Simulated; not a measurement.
According to PBEsol (plane waves, PAW), HgSe in the zinc blende structure (F-43m) relaxes to a = 6.133 Å. Se has 4 nearest neighbours from 2.66 Å (tetrahedral); Hg has 4 nearest neighbours from 2.66 Å (tetrahedral). Against the elements it lies at -0.21 eV/atom, with no fitted shifts.

Electronic character: no gap, with almost no states at the Fermi level (zero-gap or semimetallic). Gap from PBEsol with spin–orbit coupling: none (metallic).

An equation-of-state fit gives a bulk modulus of 515 kbar. The relaxed-ion elastic constants in GPa are C11 = 61.6, C12 = 46.6, C44 = 22.3. The elastic constants imply a Debye temperature near 147 K.

Measured, for comparison: a (Å) 6.085 [room temperature; 293 K; as given in arXiv:0908.2634] against 6.133; B₀ (GPa) 50.0 [temperature not stated; as given in Cormac Toher, Corey Oses, Jose J. Plata et al., Physical Review Materials (2017), arXiv:1611.05714] against 51.5; K_Hill (GPa) 50.0 [temperature not stated; as given in Cormac Toher, Corey Oses, Jose J. Plata et al., Physical Review Materials (2017), arXiv:1611.05714] against 51.6. The calculation is for a static lattice.

The cell was relaxed with PBEsol under the symmetry of its start. As this level gives no gap, shear constants depend on the k-mesh and smearing (Fermi–Dirac, 0.1 eV here). The references are the lowest solids computed at this level, not always the standard phases. Spin–orbit coupling is left out wherever it is not named.

Potentials: the later of the program's two PAW sets.
